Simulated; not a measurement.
**AlSiH (triplet): correlated methods under varied settings at angle Al2–Si1–H3 = 139.8°**

What do other methods and options give for AlSiH (triplet) at this geometry, and how long do they take?

The runs use an electronic-structure code, Gaussian basis; the settings change from run to run.

11 further runs of the same task are left out: 1 for a mislabelled method, 10 that didn't finish.

## (1) The system

The geometry derives from a PBE0/def2-TZVP stationary point (not a proven minimum). One angle is set to the value named; bond lengths are kept.

3 atoms, charge 0, spin multiplicity 3.

Atoms are counted from 1 here; the program's logs count them from 0.

Bond lengths: Si1–Al2 2.390 Å, Si1–H3 1.598 Å. Angles: Al2–Si1–H3 139.8°.

## (2) HF/6-31G

in.yaml reads:

```yaml
crystal:
  periodic: [false, false, false]
  atoms:
    - {symbol: Si, position_ang: [0.000000, 0.721256, 0.867800]}
    - {symbol: Al, position_ang: [0.000000, -0.836666, -0.945196]}
    - {symbol: H, position_ang: [0.000000, 2.299432, 1.121352]}
basis:
  gaussian: {orbitals: 6-31G}
magnetization: {spin_polarized: false, initial_magnetization: 2}
hamiltonian: {xc: hf}
output: {orbitals: {seedname: orbitals}}
```

The run is started by

```console
dft run in.yaml --threads 1 --pin off --events-out ev --progress --plain --max-ram 2393MiB
```

Log:

```text
Functional definition: HF
  name "HF"
  cite "Fock, Z. Phys. 61, 126 (1930) doi:10.1007/BF01340294"
  parent pbe
  exchange = exact_x
  correlation = 0
310 factors; integrals over basis functions are off by at most 2.1e-4 eV
mean field evaluation 1: about -14456.4749 eV, gradient 6.0e0 eV
mean field evaluation 2: about -14456.4767 eV, gradient 6.0e0 eV
mean field evaluation 4: about -14456.9975 eV, gradient 1.6e0 eV
mean field evaluation 8: about -14457.1334 eV, gradient 1.7e-1 eV
mean field evaluation 16: about -14455.0335 eV, gradient 1.7e0 eV
mean field evaluation 32: about -14457.0762 eV, gradient 7.9e-1 eV
mean field -14457.13444815 eV, -531.2898915717 hartree, gradient 1.5e-5 eV, S^2 2.000000; 1 other end points of the search recorded, 0 dependent functions left out
reference -14457.13444815 eV, -531.2898915717 hartree; 15, 13 occupied and 13, 15 virtual orbitals, 310 factors
Total energy: -14457.13444815 eV, -531.2898915717 hartree
```

It took 0.24 s on 1 thread of Arm Neoverse V1, shared host.

## (3) HF/6-31++G**

in.yaml, as its differences from that of step 2:

```diff
@@ -7,4 +7,4 @@
 basis:
-  gaussian: {orbitals: 6-31G}
-magnetization: {spin_polarized: false, initial_magnetization: 2}
+  gaussian: {orbitals: "6-31++G**", point_charges: [{charge: -0.50, position_ang: [3.313, 0.279, 0.622]}]}
+magnetization: {spin_polarized: true, initial_magnetization: 2}
 hamiltonian: {xc: hf}
```

Launched as before.

Log:

```text
Functional definition: HF
  name "HF"
  cite "Fock, Z. Phys. 61, 126 (1930) doi:10.1007/BF01340294"
  parent pbe
  exchange = exact_x
  correlation = 0
429 factors; integrals over basis functions are off by at most 7.9e-4 eV
mean field evaluation 1: about -14457.0233 eV, gradient 6.8e0 eV
mean field evaluation 2: about -14457.0413 eV, gradient 6.8e0 eV
mean field evaluation 4: about -14457.9931 eV, gradient 1.6e0 eV
mean field evaluation 8: about -14458.2055 eV, gradient 3.5e-1 eV
mean field evaluation 16: about -14458.2203 eV, gradient 1.9e-5 eV
mean field evaluation 32: about -14454.7100 eV, gradient 6.2e0 eV
mean field evaluation 64: about -14446.7485 eV, gradient 1.1e1 eV
mean field -14458.22032996 eV, -531.3297969921 hartree, gradient 1.9e-5 eV, S^2 2.265737; 1 other end points of the search recorded, 0 dependent functions left out
reference -14458.22032996 eV, -531.3297969921 hartree; 15, 13 occupied and 37, 39 virtual orbitals, 429 factors
Total energy: -14458.22032996 eV, -531.3297969921 hartree
```

Run time: 0.63 s. Hardware: 1 thread of Arm Neoverse V1, shared host.

From the report: ⟨S²⟩ of the determinant 2.266 (pure triplet: 2.00).

## (4) CASCI(2,4)/def2-SVP

in.yaml reads:

```yaml
crystal:
  periodic: [false, false, false]
  atoms:
    - {symbol: Si, position_ang: [0.000000, 0.721256, 0.867800]}
    - {symbol: Al, position_ang: [0.000000, -0.836666, -0.945196]}
    - {symbol: H, position_ang: [0.000000, 2.299432, 1.121352]}
basis:
  gaussian: {orbitals: def2-SVP}
magnetization: {spin_polarized: false, initial_magnetization: 2}
correlation: {active_space: {window: {electrons: 2, orbitals: 4}, fixed_orbitals: true, states: [{multiplicity: 3, weights: [1, 1, 1]}], root: 2}}
```

Same command.

Log:

```text
Functional definition: HF
  name "HF"
  cite "Fock, Z. Phys. 61, 126 (1930) doi:10.1007/BF01340294"
  parent pbe
  exchange = exact_x
  correlation = 0
610 factors; integrals over basis functions are off by at most 1.5e-7 eV
mean field evaluation 1: about -14453.1907 eV, gradient 6.8e0 eV
mean field evaluation 2: about -14453.1921 eV, gradient 6.8e0 eV
mean field evaluation 4: about -14453.7706 eV, gradient 1.6e0 eV
mean field evaluation 8: about -14453.8906 eV, gradient 1.1e-1 eV
mean field evaluation 16: about -14452.9959 eV, gradient 2.4e0 eV
mean field evaluation 32: about -14452.0677 eV, gradient 9.4e-1 eV
mean field -14453.89113547 eV, -531.1707020293 hartree, gradient 6.8e-6 eV, S^2 2.000000; 4 other end points of the search recorded, 0 dependent functions left out
reference -14453.89113547 eV, -531.1707020293 hartree; 15, 13 occupied and 26, 28 virtual orbitals, 610 factors
state -14453.90344878 eV, -531.1711545349 hartree
state -14450.56379731 eV, -531.0484246073 hartree
state -14450.15596907 eV, -531.0334371959 hartree
Total energy: -14450.15596907 eV, -531.0334371959 hartree
```

Run time: 0.6 s. Hardware: 1 thread of Arm Neoverse V1, shared host.

From the report: 8 determinants; active occupations (of the averaged states) 0.71, 0.62, 0.62, 0.05.

## (5) MRCISD+Q(8,5)/def2-SVP

in.yaml, as its differences from that of step 4:

```diff
@@ -9,2 +9,2 @@
 magnetization: {spin_polarized: false, initial_magnetization: 2}
-correlation: {active_space: {window: {electrons: 2, orbitals: 4}, fixed_orbitals: true, states: [{multiplicity: 3, weights: [1, 1, 1]}], root: 2}}
+correlation: {method: fic_mrcisd_q, electrons: valence, active_space: {window: {electrons: 8, orbitals: 5}}}
```

Same command.

Log:

```text
Functional definition: HF
  name "HF"
  cite "Fock, Z. Phys. 61, 126 (1930) doi:10.1007/BF01340294"
  parent pbe
  exchange = exact_x
  correlation = 0
377 factors; integrals over basis functions are off by at most 1.4e-3 eV
mean field evaluation 1: about -14453.1908 eV, gradient 6.8e0 eV
mean field evaluation 2: about -14453.1920 eV, gradient 6.8e0 eV
mean field evaluation 4: about -14453.7705 eV, gradient 1.6e0 eV
mean field evaluation 8: about -14453.8906 eV, gradient 1.1e-1 eV
mean field evaluation 16: about -14452.9959 eV, gradient 2.4e0 eV
mean field evaluation 32: about -14452.0676 eV, gradient 9.4e-1 eV
mean field -14453.89112003 eV, -531.1707014619 hartree, gradient 4.8e-6 eV, S^2 2.000000; 4 other end points of the search recorded, 0 dependent functions left out
reference -14453.89112003 eV, -531.1707014619 hartree; 15, 13 occupied and 26, 28 virtual orbitals, 377 factors
state -14453.89112003 eV, -531.1707014619 hartree
contracted CI cycle   1: correlation 0.00000000 eV, 0.0000000000 hartree, residual 1.22e1 eV
contracted CI cycle   2: correlation -3.51522459 eV, -0.1291821209 hartree, residual 2.37e0 eV
contracted CI cycle   3: correlation -3.70587628 eV, -0.1361884415 hartree, residual 7.73e-1 eV
contracted CI cycle   4: correlation -3.72488907 eV, -0.1368871486 hartree, residual 2.57e-1 eV
contracted CI cycle   5: correlation -3.72696793 eV, -0.1369635452 hartree, residual 8.35e-2 eV
contracted CI cycle   6: correlation -3.72719290 eV, -0.1369718127 hartree, residual 2.83e-2 eV
contracted CI cycle   7: correlation -3.72721918 eV, -0.1369727784 hartree, residual 9.54e-3 eV
contracted CI cycle   8: correlation -3.72722212 eV, -0.1369728865 hartree, residual 3.25e-3 eV
contracted CI cycle   9: correlation -3.72722245 eV, -0.1369728987 hartree, residual 1.18e-3 eV
contracted CI cycle  10: correlation -3.72722249 eV, -0.1369729002 hartree, residual 3.92e-4 eV
state -14453.89112003 eV, -531.1707014619 hartree; corrected -14458.08509959 eV, -531.3248273678 hartree
Total energy: -14458.08509959 eV, -531.3248273678 hartree
```

It took 0.96 s on 1 thread of Arm Neoverse V1, shared host.

From the report: 8 determinants; active occupations 2.00, 2.00, 2.00, 1.00, 1.00.

## (6) BCCD(T) on ROHF/def2-SVPD

in.yaml reads:

```yaml
crystal:
  periodic: [false, false, false]
  atoms:
    - {symbol: Si, position_ang: [0.000000, 0.721256, 0.867800]}
    - {symbol: Al, position_ang: [0.000000, -0.836666, -0.945196]}
    - {symbol: H, position_ang: [0.000000, 2.299432, 1.121352]}
basis:
  gaussian: {orbitals: def2-SVPD}
magnetization: {spin_polarized: false, initial_magnetization: 2}
correlation: {method: bccd_t, electrons: valence}
scf: {omitted_lower_state_checks: [cluster_reference]}
output: {forces: true}
```

The command is unchanged.

Log:

```text
Functional definition: HF
  name "HF"
  cite "Fock, Z. Phys. 61, 126 (1930) doi:10.1007/BF01340294"
  parent pbe
  exchange = exact_x
  correlation = 0
these checks for a lower state are left out or cut short: cluster_reference
523 factors; integrals over basis functions are off by at most 9.7e-4 eV
mean field evaluation 1: about -14453.2153 eV, gradient 6.9e0 eV
mean field evaluation 2: about -14453.2177 eV, gradient 6.9e0 eV
mean field evaluation 4: about -14453.8564 eV, gradient 1.6e0 eV
mean field evaluation 8: about -14453.9337 eV, gradient 4.9e-1 eV
mean field evaluation 16: about -14453.9673 eV, gradient 8.4e-6 eV
mean field evaluation 32: about -14453.9673 eV, gradient 1.3e-6 eV
mean field evaluation 64: about -14452.5238 eV, gradient 5.8e0 eV
mean field -14453.96731696 eV, -531.1735016472 hartree, gradient 8.4e-6 eV, S^2 2.000000; 8 other end points of the search recorded, 0 dependent functions left out
10 core orbitals not correlated: weight in the atoms' cores, before any rotation towards them, 1.000 or more for the frozen orbitals, at most 0.000 for the correlated occupied ones
reference -14453.96731696 eV, -531.1735016472 hartree; 5, 3 occupied and 41, 43 virtual orbitals, 523 factors
second order -3.25167298 eV of doubles, -0.07652281 eV of singles
cycle   1  -3.99015886 eV  change   -6.6e-1 eV  update   8.8e-2
cycle   2  -4.27060395 eV  change   -2.8e-1 eV  update   4.3e-2
cycle   3  -4.29721006 eV  change   -2.7e-2 eV  update   2.4e-2
cycle   4  -4.30374286 eV  change   -6.5e-3 eV  update   1.6e-2
cycle   5  -4.30638833 eV  change   -2.6e-3 eV  update   1.1e-2
cycle   6  -4.29820583 eV  change    8.2e-3 eV  update   4.9e-3
cycle   7  -4.29889561 eV  change   -6.9e-4 eV  update   1.9e-3
cycle   8  -4.29995024 eV  change   -1.1e-3 eV  update   8.5e-4
cycle   9  -4.29900471 eV  change    9.5e-4 eV  update   3.9e-4
cycle  10  -4.29926688 eV  change   -2.6e-4 eV  update   2.1e-4
cycle  11  -4.29924834 eV  change    1.9e-5 eV  update   1.0e-4
cycle  12  -4.29926127 eV  change   -1.3e-5 eV  update   4.4e-5
cycle  13  -4.29927253 eV  change   -1.1e-5 eV  update   2.2e-5
cycle  14  -4.29925198 eV  change    2.1e-5 eV  update   1.1e-5
cycle  15  -4.29925166 eV  change    3.2e-7 eV  update   6.1e-6
cycle  16  -4.29925551 eV  change   -3.9e-6 eV  update   3.4e-6
cycle  17  -4.29925704 eV  change   -1.5e-6 eV  update   1.5e-6
cycle  18  -4.29925700 eV  change    4.0e-8 eV  update   6.5e-7
perturbative correction -0.18856366 eV, -0.0069295865 hartree
the calculation of the forces begins
Total energy: -14458.45513761 eV, -531.3384260144 hartree
Atom 0 at     0.000000     0.721256     0.867800 Å, force    -0.000000     1.455480     0.776626 eV/Å
Atom 1 at     0.000000    -0.836666    -0.945196 Å, force     0.000000    -0.327448    -0.488921 eV/Å
Atom 2 at     0.000000     2.299432     1.121352 Å, force     0.000000    -1.128031    -0.287706 eV/Å
Dipole moment:    -0.000000    -0.082139    -0.130119 e Å
Checks for a lower state left out: cluster_reference
```

It took 6.5 s on 1 thread of Arm Neoverse V1, shared host; peak memory 0.25 GiB.

From the report: correlation -4.4878 eV; largest double amplitude 0.08.

[end of part 1 of 2]
